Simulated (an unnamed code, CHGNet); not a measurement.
Ladder of methods for the enthalpy of formation of zinc-blende ZnTe

Reference value: -0.61 eV/atom (measured, 298 K, not corrected to a static lattice; as tabulated in Zhang et al. (2018), doi:10.1038/s41524-018-0065-z).

Task: What do CHGNet 0.3.0, LDA, PBE, PBEsol-D3(BJ), HSE06 give, and how far is each from the reference?

Result: 
```csv
level (code),value (eV/atom),difference (eV/atom)
CHGNet 0.3.0,-0.634,-0.024
LDA (unnamed code),-0.395,+0.215
PBE (unnamed code),-0.468,+0.142
PBEsol-D3(BJ) (unnamed code),-0.320,+0.290
HSE06 (unnamed code),-0.615,-0.005
```

Once the reference is moved by up to 0.030 eV/atom (a margin picked here for doubts on the reference and the settings, and for temperature and zero-point motion) and values within 0.010 eV/atom count as equal, the nearest can be HSE06 (-0.005 eV/atom) or CHGNet 0.3.0 (-0.024 eV/atom). Farthest off among them: PBEsol-D3(BJ) (+0.290 eV/atom). Within 0.1 eV/atom: CHGNet 0.3.0, HSE06.

The reference isn't brought to a static lattice, while the calculations are for one, so the differences are not the levels' errors alone.  Density-functional levels without +SOC have no spin–orbit coupling, which shifts binding energies of heavy elements. CHGNet 0.3.0: the energies of CHGNet 0.3.0 can hold anion corrections fitted to measured formation enthalpies. Each level is taken at its own relaxed cell. Cutoffs and k meshes differ between the levels. The unnamed code's density-functional and Hartree–Fock values are scalar-relativistic unless marked +SOC, with PAW data made under PBE.

Machine-learned potentials (CHGNet 0.3.0) are trained on DFT data: a solid inside that data is no test of them.

Differences are worked out from the printed values.

The unnamed code is an electronic-structure program.
